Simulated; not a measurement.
# C2H4ClNO: one molecule under many settings

Aim: run C2H4ClNO under a spread of inputs, and see what each costs and gives.

Computed with an electronic-structure code, Gaussian basis. Level: the settings change from run to run.

## (1) The geometry

The geometry comes from an earlier relaxation with PBE0-D4 in a triple-zeta def2 set; it is a stationary point, not always the lowest conformer.

SMILES `N=C(Cl)CO`, 9 atoms, charge 0, spin multiplicity 1.

Atoms are counted from 1 here; the program's logs count them from 0.

Bond lengths: N1–C2 1.249 Å, N1–H6 1.015 Å, C2–Cl3 1.749 Å, C2–C4 1.497 Å, C4–O5 1.390 Å, C4–H7 1.099 Å, C4–H8 1.099 Å, O5–H9 0.968 Å. Angles: C2–N1–H6 114.8°, N1–C2–Cl3 125.0°, N1–C2–C4 121.3°, Cl3–C2–C4 113.7°, C2–C4–O5 111.8°, C2–C4–H7 107.9°, C2–C4–H8 107.9°, O5–C4–H7 111.2°, O5–C4–H8 111.2°, H7–C4–H8 106.8°, C4–O5–H9 106.4°.

## (2) SPW92/ANO-RCC-VTZP

Input file in.yaml:

```yaml
crystal:
  periodic: [false, false, false]
  atoms:
    - {symbol: N, position_ang: [0.762339, 1.255120, 0.194067]}
    - {symbol: C, position_ang: [0.668604, 0.017348, 0.059657]}
    - {symbol: Cl, position_ang: [2.016491, -1.097016, 0.067600]}
    - {symbol: C, position_ang: [-0.660077, -0.646664, -0.127545]}
    - {symbol: O, position_ang: [-1.701179, 0.274330, -0.127209]}
    - {symbol: H, position_ang: [1.709627, 1.598939, 0.314652]}
    - {symbol: H, position_ang: [-0.783883, -1.385779, 0.675746]}
    - {symbol: H, position_ang: [-0.626866, -1.207604, -1.071551]}
    - {symbol: H, position_ang: [-1.296557, 1.145227, -0.002417]}
basis:
  gaussian: {orbitals: ANO-RCC-VTZP}
hamiltonian: {xc: {name: SPW92}}
```

On the command line:

```console
$ dft run in.yaml --threads 2 --pin off --events-out ev --progress --plain --max-ram 4352MiB
```

Standard output:

```text
Functional definition: SPW92
  name "SPW92"
  cite "Dirac, Proc. Camb. Phil. Soc. 26, 376 (1930) doi:10.1017/S0305004100016108"
  cite "Slater, Phys. Rev. 81, 385 (1951) doi:10.1103/PhysRev.81.385"
  cite "Perdew & Wang, Phys. Rev. B 45, 13244 (1992) doi:10.1103/PhysRevB.45.13244"
  exchange = slater_x
  correlation = pw_c
1428 factors; their error is unknown
mean field evaluation 1: about -18140.7793 eV, gradient 8.8e1 eV
mean field evaluation 2: about -17989.2221 eV, gradient 2.3e2 eV
mean field evaluation 4: about -18154.7171 eV, gradient 2.8e1 eV
mean field evaluation 8: about -18156.2664 eV, gradient 6.2e-1 eV
mean field evaluation 16: about -18156.2293 eV, gradient 5.5e-4 eV
mean field -18156.22928440 eV, -667.2291194675 hartree, gradient 2.9e-5 eV, S^2 0.000000; 0 other end points of the search recorded, 0 dependent functions left out
reference -18156.22935071 eV, -667.2291219042 hartree; 24, 24 occupied and 186, 186 virtual orbitals, 1428 factors
Total energy: -18156.22935071 eV, -667.2291219042 hartree
Relativity: scalar
```

Run time: 3.7 s. Hardware: 2 threads of Arm Neoverse V2, shared host.

## (3) B2GP-PLYP/cc-pVDZ

Changes to in.yaml since step 2:

```diff
@@ -13,3 +13,3 @@
 basis:
-  gaussian: {orbitals: ANO-RCC-VTZP}
-hamiltonian: {xc: {name: SPW92}}
+  gaussian: {orbitals: cc-pVDZ}
+hamiltonian: {xc: {name: B2GP-PLYP}}
```

The command is unchanged.

Standard output (excerpt; [...] marks lines left out):

```text
Functional definition: B2GP-PLYP
  name "B2GP-PLYP"
  cite "Karton, Tarnopolsky, Lamère, Schatz & Martin, J. Phys. Chem. A 112, 12868 (2008) doi:10.1021/jp801805p"
  cite "Becke, Phys. Rev. A 38, 3098 (1988) doi:10.1103/PhysRevA.38.3098"
  cite "Lee, Yang & Parr, Phys. Rev. B 37, 785 (1988) doi:10.1103/PhysRevB.37.785"
[...]
894 factors; integrals over basis functions are off by at most 1.4e-3 eV
[...]
mean field -18177.89300419 eV, -668.0252464855 hartree, gradient 1.7e-6 eV, S^2 0.000000; 0 other end points of the search recorded, 0 dependent functions left out
9 core orbitals not correlated: weight in the atoms' cores, before any rotation towards them, 1.000 or more for the frozen orbitals, at most 0.000 for the correlated occupied ones
reference -18177.89310583 eV, -668.0252502207 hartree; 15, 15 occupied and 70, 70 virtual orbitals, 894 factors
second order -23.83232351 eV of doubles, -0.00000000 eV of singles
Total energy: -18186.47274229 eV, -668.3405460452 hartree
```

Wall time 2.6 s (2 threads of Arm Neoverse V2, shared host).

## (4) CCSD/def2-SVP

Options: 4 DIIS vectors.

Changes to in.yaml since step 3:

```diff
@@ -13,3 +13,4 @@
 basis:
-  gaussian: {orbitals: cc-pVDZ}
-hamiltonian: {xc: {name: B2GP-PLYP}}
+  gaussian: {orbitals: def2-SVP}
+hamiltonian: {xc: {name: HF}}
+correlation: {method: ccsd, diis_vectors: 4}
```

Same command.

Standard output (excerpt; [...] marks lines left out):

```text
Functional definition: HF
  name "HF"
  cite "Fock, Z. Phys. 61, 126 (1930) doi:10.1007/BF01340294"
  parent pbe
[...]
931 factors; integrals over basis functions are off by at most 1.4e-3 eV
[...]
mean field -18137.72304874 eV, -666.5490278508 hartree, gradient 3.7e-6 eV, S^2 0.000000; 0 other end points of the search recorded, 0 dependent functions left out
9 core orbitals not correlated: weight in the atoms' cores, before any rotation towards them, 1.000 or more for the frozen orbitals, at most 0.000 for the correlated occupied ones
reference -18137.72304874 eV, -666.5490278508 hartree; 15, 15 occupied and 70, 70 virtual orbitals, 931 factors
second order -20.50456240 eV of doubles, -0.00000000 eV of singles
cycle   1  -20.92515727 eV  change   -4.2e-1 eV  update   1.0e-1
[...]
cycle  11  -21.54790211 eV  change   -1.3e-5 eV  update   4.3e-6
Total energy: -18159.27095085 eV, -667.3408986477 hartree
```

It took 4 s on 2 threads of Arm Neoverse V2, shared host.

T1 0.011.

## (5) HF/def2-TZVPD

Options: atoms shaken by 0.08 Å, density fitting with def2-universal-jkfit.

Input file in.yaml:

```yaml
crystal:
  periodic: [false, false, false]
  atoms:
    - {symbol: N, position_ang: [0.795673, 1.293862, 0.138268]}
    - {symbol: C, position_ang: [0.683396, -0.012240, 0.052868]}
    - {symbol: Cl, position_ang: [2.024998, -1.151718, 0.085116]}
    - {symbol: C, position_ang: [-0.615353, -0.690927, 0.008049]}
    - {symbol: O, position_ang: [-1.735539, 0.374071, 0.037657]}
    - {symbol: H, position_ang: [1.721596, 1.535319, 0.286564]}
    - {symbol: H, position_ang: [-0.904562, -1.368052, 0.615670]}
    - {symbol: H, position_ang: [-0.571618, -1.162350, -1.047570]}
    - {symbol: H, position_ang: [-1.151285, 1.237656, -0.001819]}
basis:
  gaussian: {orbitals: def2-TZVPD, fitting: {mean_field: def2-universal-jkfit}}
hamiltonian: {xc: {name: HF}}
output: {forces: true}
```

The command is unchanged.

Standard output (excerpt; [...] marks lines left out):

```text
Functional definition: HF
  name "HF"
  cite "Fock, Z. Phys. 61, 126 (1930) doi:10.1007/BF01340294"
  parent pbe
[...]
504 factors; integrals over basis functions are off by at most 8.8e-1 eV
[...]
mean field -18147.17738812 eV, -666.8964684148 hartree, gradient 2.1e-5 eV, S^2 0.000000; 0 other end points of the search recorded, 0 dependent functions left out
[...]
reference -18147.17738812 eV, -666.8964684148 hartree; 24, 24 occupied and 209, 209 virtual orbitals, 504 factors
Total energy: -18147.17738812 eV, -666.8964684148 hartree
Atom 0 at     0.795673     1.293862     0.138268 Å, force    -1.710289    -6.005490    -0.390165 eV/Å
Atom 1 at     0.683396    -0.012240     0.052868 Å, force     1.247323     4.459513     2.021936 eV/Å
Atom 2 at     2.024998    -1.151718     0.085116 Å, force    -0.274058     0.633137    -0.031581 eV/Å
Atom 3 at    -0.615353    -0.690927     0.008049 Å, force    -2.219270     6.457942    -7.672568 eV/Å
Atom 4 at    -1.735539     0.374071     0.037657 Å, force     5.403189     0.567933    -0.353563 eV/Å
Atom 5 at     1.721596     1.535319     0.286564 Å, force     1.779095     0.725634    -0.160021 eV/Å
Atom 6 at    -0.904562    -1.368052     0.615670 Å, force    -0.890603    -4.480659     4.685889 eV/Å
Atom 7 at    -0.571618    -1.162350    -1.047570 Å, force    -0.634379     0.651400     1.694192 eV/Å
Atom 8 at    -1.151285     1.237656    -0.001819 Å, force    -2.701009    -3.009409     0.205881 eV/Å
Dipole moment:     0.498850    -0.237927    -0.003147 e Å
```

Run time: 1.7 s. Hardware: 2 threads of Arm Neoverse V2, shared host.

Largest force 10.271 eV/Å, dipole 2.65 D.

## (6) HSE06/def2-mTZVPP

Options: atoms shaken by 0.08 Å, density fitting with cc-pVTZ-jkfit, D3(BJ) with three-body dispersion.

Input file in.yaml:

```yaml
crystal:
  periodic: [false, false, false]
  atoms:
    - {symbol: N, position_ang: [0.892413, 1.240777, 0.216924]}
    - {symbol: C, position_ang: [0.575352, 0.013974, 0.095174]}
    - {symbol: Cl, position_ang: [1.918996, -1.123851, 0.099489]}
    - {symbol: C, position_ang: [-0.669250, -0.596205, -0.047249]}
    - {symbol: O, position_ang: [-1.610456, 0.187387, -0.165146]}
    - {symbol: H, position_ang: [1.658745, 1.711218, 0.302322]}
    - {symbol: H, position_ang: [-0.822455, -1.343268, 0.708731]}
    - {symbol: H, position_ang: [-0.472127, -1.191095, -1.016162]}
    - {symbol: H, position_ang: [-1.284528, 1.130615, 0.061766]}
basis:
  gaussian: {orbitals: def2-mTZVPP, fitting: {mean_field: cc-pVTZ-jkfit}}
hamiltonian: {xc: {name: HSE06}, dispersion: d3bjatm}
```

Same command.

Standard output (excerpt; [...] marks lines left out):

```text
Functional definition: HSE06
  name "HSE06"
  cite "Heyd, Scuseria & Ernzerhof, J. Chem. Phys. 118, 8207 (2003) doi:10.1063/1.1564060"
  cite "Krukau, Vydrov, Izmaylov & Scuseria, J. Chem. Phys. 125, 224106 (2006) doi:10.1063/1.2404663"
  cite "Heyd & Scuseria, J. Chem. Phys. 120, 7274 (2004) doi:10.1063/1.1668634"
  cite "Ernzerhof & Perdew, J. Chem. Phys. 109, 3313 (1998) doi:10.1063/1.476928"
  cite "Perdew, Burke & Ernzerhof, Phys. Rev. Lett. 77, 3865 (1996) doi:10.1103/PhysRevLett.77.3865"
  parent pbe
[...]
  # The whole range is PBE's own exchange, as in plane waves. The composition of these papers is wPBEh.
[...]
557 factors; integrals over basis functions are off by at most 1.9e-1 eV
557 factors; integrals over basis functions are off by at most 1.8e-7 eV
[...]
mean field -18187.97669187 eV, -668.3958151730 hartree, gradient 3.7e-5 eV, S^2 0.000000; 0 other end points of the search recorded, 0 dependent functions left out
reference -18187.97672183 eV, -668.3958162737 hartree; 24, 24 occupied and 109, 109 virtual orbitals, 557 factors
Total energy: -18188.09875373 eV, -668.4003008634 hartree
```

Wall time 2.2 s (2 threads of Arm Neoverse V2, shared host).

## (7) CAM-B3LYP/cc-pVTZ-DK

Options: charge -1, multiplicity 2, D4 dispersion.

Input file in.yaml:

```yaml
crystal:
  periodic: [false, false, false]
  atoms:
    - {symbol: N, position_ang: [0.762339, 1.255120, 0.194067]}
    - {symbol: C, position_ang: [0.668604, 0.017348, 0.059657]}
    - {symbol: Cl, position_ang: [2.016491, -1.097016, 0.067600]}
    - {symbol: C, position_ang: [-0.660077, -0.646664, -0.127545]}
    - {symbol: O, position_ang: [-1.701179, 0.274330, -0.127209]}
    - {symbol: H, position_ang: [1.709627, 1.598939, 0.314652]}
    - {symbol: H, position_ang: [-0.783883, -1.385779, 0.675746]}
    - {symbol: H, position_ang: [-0.626866, -1.207604, -1.071551]}
    - {symbol: H, position_ang: [-1.296557, 1.145227, -0.002417]}
basis:
  gaussian: {orbitals: cc-pVTZ-DK}
total_charge: -1
magnetization: {spin_polarized: true, initial_magnetization: 1}
hamiltonian: {xc: {name: CAM-B3LYP}, dispersion: d4}
```

Launched as before.

Standard output (excerpt; [...] marks lines left out):

```text
Functional definition: CAM-B3LYP
  name "CAM-B3LYP"
  cite "Yanai, Tew & Handy, Chem. Phys. Lett. 393, 51 (2004) doi:10.1016/j.cplett.2004.06.011"
  cite "Iikura, Tsuneda, Yanai & Hirao, J. Chem. Phys. 115, 3540 (2001) doi:10.1063/1.1383587"
  cite "Becke, Phys. Rev. A 38, 3098 (1988) doi:10.1103/PhysRevA.38.3098"
  cite "Lee, Yang & Parr, Phys. Rev. B 37, 785 (1988) doi:10.1103/PhysRevB.37.785"
  cite "Vosko, Wilk & Nusair, Can. J. Phys. 58, 1200 (1980) doi:10.1139/p80-159"
[...]
  # Exact exchange under (alpha + beta erf(omega r))/r, Becke's under what is left of 1/r.
[...]
1205 factors; their error is unknown
270 factors; integrals over basis functions are off by at most 9.7e-6 eV
[...]
mean field -18239.34358809 eV, -670.2835137913 hartree, gradient 5.1e-5 eV, S^2 0.754858; 2 other end points of the search recorded, 0 dependent functions left out
reference -18239.34370267 eV, -670.2835180020 hartree; 25, 24 occupied and 185, 186 virtual orbitals, 1205 factors
Total energy: -18239.52052054 eV, -670.2900159388 hartree
Relativity: scalar
```

Run time: 11 s. Hardware: 2 threads of Arm Neoverse V2, shared host; peak memory 0.74 GiB.

⟨S²⟩ 0.755.

## (8) rPW86-PBE/pcseg-2

Changes to in.yaml since step 7:

```diff
@@ -13,5 +13,3 @@
 basis:
-  gaussian: {orbitals: cc-pVTZ-DK}
-total_charge: -1
-magnetization: {spin_polarized: true, initial_magnetization: 1}
-hamiltonian: {xc: {name: CAM-B3LYP}, dispersion: d4}
+  gaussian: {orbitals: pcseg-2}
+hamiltonian: {xc: {name: rPW86-PBE}}
```

Launched as before.

Standard output:

```text
Functional definition: rPW86-PBE
  name "rPW86-PBE"
  cite "Murray, Lee & Langreth, J. Chem. Theory Comput. 5, 2754 (2009) doi:10.1021/ct900365q"
  cite "Perdew, Burke & Ernzerhof, Phys. Rev. Lett. 77, 3865 (1996) doi:10.1103/PhysRevLett.77.3865"
  parent pbe
  exchange = rpw86_x
  correlation = pbe_c
1104 factors; their error is unknown
mean field evaluation 1: about -18205.8270 eV, gradient 9.3e1 eV
mean field evaluation 2: about -18048.5685 eV, gradient 2.4e2 eV
mean field evaluation 4: about -18221.5806 eV, gradient 3.2e1 eV
mean field evaluation 8: about -18223.5709 eV, gradient 4.6e-1 eV
mean field evaluation 16: about -18223.5105 eV, gradient 7.3e-4 eV
mean field -18223.51054971 eV, -669.7016603627 hartree, gradient 1.1e-5 eV, S^2 0.000000; 0 other end points of the search recorded, 0 dependent functions left out
reference -18223.51065756 eV, -669.7016643261 hartree; 24, 24 occupied and 186, 186 virtual orbitals, 1104 factors
Total energy: -18223.51065756 eV, -669.7016643261 hartree
```

Wall time 7 s (2 threads of Arm Neoverse V2, shared host).

## (9) wB97X-V/x2c-TZVPPall

Set apart from the defaults: unrestricted orbitals, coordinates scaled by 1.05, high accuracy.

Input file in.yaml:

```yaml
crystal:
  periodic: [false, false, false]
  atoms:
    - {symbol: N, position_ang: [0.800456, 1.317876, 0.203771]}
    - {symbol: C, position_ang: [0.702034, 0.018215, 0.062639]}
    - {symbol: Cl, position_ang: [2.117315, -1.151867, 0.070980]}
    - {symbol: C, position_ang: [-0.693080, -0.678997, -0.133922]}
    - {symbol: O, position_ang: [-1.786238, 0.288046, -0.133570]}
    - {symbol: H, position_ang: [1.795108, 1.678885, 0.330384]}
    - {symbol: H, position_ang: [-0.823077, -1.455068, 0.709533]}
    - {symbol: H, position_ang: [-0.658209, -1.267984, -1.125129]}
    - {symbol: H, position_ang: [-1.361385, 1.202489, -0.002538]}
basis:
  gaussian: {orbitals: x2c-TZVPPall}
magnetization: {spin_polarized: true, initial_magnetization: 0}
hamiltonian: {xc: {name: wB97X-V}}
accuracy: high
output: {forces: true}
```

Same command.

Standard output (excerpt; [...] marks lines left out):

```text
Functional definition: wB97X-V
  name "wB97X-V"
  cite "Mardirossian & Head-Gordon, Phys. Chem. Chem. Phys. 16, 9904 (2014) doi:10.1039/C3CP54374A"
  cite "Becke, J. Chem. Phys. 107, 8554 (1997) doi:10.1063/1.475007"
  cite "Vydrov & Van Voorhis, J. Chem. Phys. 133, 244103 (2010) doi:10.1063/1.3521275"
[...]
      + integral(e_c_pw_opposite_spin*poly(b97_u_opposite, cos0, cos1)) + vv10(b, c)
3892 factors; integrals over basis functions are off by at most 3.6e-8 eV
439 factors; integrals over basis functions are off by at most 1.9e-9 eV
[...]
mean field -18238.73854916 eV, -670.2612790205 hartree, gradient 9.0e-8 eV, S^2 0.000000; 0 other end points of the search recorded, 0 dependent functions left out
[...]
reference -18238.73854899 eV, -670.2612790144 hartree; 24, 24 occupied and 198, 198 virtual orbitals, 3892 factors
Total energy: -18238.73854899 eV, -670.2612790144 hartree
Relativity: scalar
Atom 0 at     0.800456     1.317876     0.203771 Å, force     1.131807    -3.455398    -0.248405 eV/Å
Atom 1 at     0.702034     0.018215     0.062639 Å, force     0.061737     2.465828     0.256353 eV/Å
Atom 2 at     2.117315    -1.151867     0.070980 Å, force    -1.399321     1.160110    -0.007768 eV/Å
Atom 3 at    -0.693080    -0.678997    -0.133922 Å, force     0.139083    -0.008791     0.011343 eV/Å
Atom 4 at    -1.786238     0.288046    -0.133570 Å, force     2.363872     0.531091     0.265923 eV/Å
Atom 5 at     1.795108     1.678885     0.330384 Å, force    -1.640580    -0.888306    -0.239334 eV/Å
Atom 6 at    -0.823077    -1.455068     0.709533 Å, force     0.145062     1.228675    -1.147364 eV/Å
Atom 7 at    -0.658209    -1.267984    -1.125129 Å, force    -0.081319     0.971081     1.377453 eV/Å
Atom 8 at    -1.361385     1.202489    -0.002538 Å, force    -0.720341    -2.004290    -0.268200 eV/Å
Dipole moment:     0.338140    -0.035312     0.026783 e Å
```

Wall time 98 s (2 threads of Arm Neoverse V2, shared host); peak memory 2.1 GiB.

Largest force 3.645 eV/Å, dipole 1.64 D, ⟨S²⟩ 0.000.

## (10) PBE-QIDH/def2-mTZVPP

This run has coordinates scaled by 1.12.

Input file in.yaml:

```yaml
crystal:
  periodic: [false, false, false]
  atoms:
    - {symbol: N, position_ang: [0.853820, 1.405735, 0.217355]}
    - {symbol: C, position_ang: [0.748836, 0.019430, 0.066815]}
    - {symbol: Cl, position_ang: [2.258469, -1.228658, 0.075712]}
    - {symbol: C, position_ang: [-0.739286, -0.724264, -0.142850]}
    - {symbol: O, position_ang: [-1.905320, 0.307249, -0.142474]}
    - {symbol: H, position_ang: [1.914782, 1.790811, 0.352410]}
    - {symbol: H, position_ang: [-0.877949, -1.552072, 0.756835]}
    - {symbol: H, position_ang: [-0.702090, -1.352516, -1.200137]}
    - {symbol: H, position_ang: [-1.452144, 1.282654, -0.002707]}
basis:
  gaussian: {orbitals: def2-mTZVPP}
hamiltonian: {xc: {name: PBE-QIDH}}
output: {forces: true}
```

The command is unchanged.

Standard output (excerpt; [...] marks lines left out):

```text
Functional definition: PBE-QIDH
  name "PBE-QIDH"
  cite "Brémond, Sancho-García, Pérez-Jiménez & Adamo, J. Chem. Phys. 141, 031101 (2014) doi:10.1063/1.4890314"
  cite "Perdew, Burke & Ernzerhof, Phys. Rev. Lett. 77, 3865 (1996) doi:10.1103/PhysRevLett.77.3865"
[...]
1214 factors; integrals over basis functions are off by at most 1.5e-3 eV
[...]
mean field -18173.66497713 eV, -667.8698693570 hartree, gradient 4.0e-6 eV, S^2 0.000000; 0 other end points of the search recorded, 0 dependent functions left out; unrestricted orbitals would lower it
9 core orbitals not correlated: weight in the atoms' cores, before any rotation towards them, 1.000 or more for the frozen orbitals, at most 0.000 for the correlated occupied ones
reference -18173.66498677 eV, -667.8698697113 hartree; 15, 15 occupied and 109, 109 virtual orbitals, 1214 factors
second order -27.14694159 eV of doubles, -0.00000000 eV of singles
[...]
Total energy: -18182.71396730 eV, -668.2024136122 hartree
Atom 0 at     0.853820     1.405735     0.217355 Å, force     2.270213    -6.183590    -0.423236 eV/Å
Atom 1 at     0.748836     0.019430     0.066815 Å, force    -0.307413     4.508037     0.431093 eV/Å
Atom 2 at     2.258469    -1.228658     0.075712 Å, force    -2.367470     1.914845    -0.018126 eV/Å
Atom 3 at    -0.739286    -0.724264    -0.142850 Å, force     0.246188    -0.036577     0.018170 eV/Å
Atom 4 at    -1.905320     0.307249    -0.142474 Å, force     4.695451     0.965773     0.519101 eV/Å
Atom 5 at     1.914782     1.790811     0.352410 Å, force    -3.323343    -1.763718    -0.480364 eV/Å
Atom 6 at    -0.877949    -1.552072     0.756835 Å, force     0.317495     2.563219    -2.388490 eV/Å
Atom 7 at    -0.702090    -1.352516    -1.200137 Å, force    -0.154743     2.026776     2.871205 eV/Å
Atom 8 at    -1.452144     1.282654    -0.002707 Å, force    -1.376377    -3.994765    -0.529353 eV/Å
Dipole moment:     0.256151     0.015595     0.024578 e Å
```

Wall time 9.5 s (2 threads of Arm Neoverse V2, shared host).

Largest force 6.601 eV/Å, dipole 1.24 D.

## (11) The runs in one table

```tsv
level	charge	multiplicity	geometry	functions	energy (eV)	time
SPW92/ANO-RCC-VTZP	0	1	relaxed	210	-18156.229	3.7 s
B2GP-PLYP/cc-pVDZ	0	1	relaxed	94	-18186.473	2.6 s
CCSD/def2-SVP	0	1	relaxed	94	-18159.271	4 s
HF/def2-TZVPD	0	1	shaken	233	-18147.177	1.7 s
HSE06/def2-mTZVPP	0	1	shaken	133	-18188.099	2.2 s
CAM-B3LYP/cc-pVTZ-DK	-1	2	relaxed	210	-18239.521	11 s
rPW86-PBE/pcseg-2	0	1	relaxed	210	-18223.511	7 s
wB97X-V/x2c-TZVPPall	0	1	scaled	222	-18238.739	98 s
PBE-QIDH/def2-mTZVPP	0	1	scaled	133	-18182.714	9.5 s
```

## (12) Summary of results

| quantity | value |
| --- | --- |
| runs | 9 |
| quickest | HF/def2-TZVPD, 1.7 s |
| slowest | wB97X-V/x2c-TZVPPall, 98 s |
| spread of total energies, same state and geometry | 67.3 eV |

In words: Run time spans a factor of 57, from HF/def2-TZVPD to wB97X-V/x2c-TZVPPall. The jobs differ in tasks and options as well as level. The totals spread over 67 eV; they can't be compared across methods or bases. Some of these runs are scalar-relativistic and others not, which shifts the totals of all-electron atoms past neon by eV; core potentials, where a basis has them, take the core out of the total altogether.
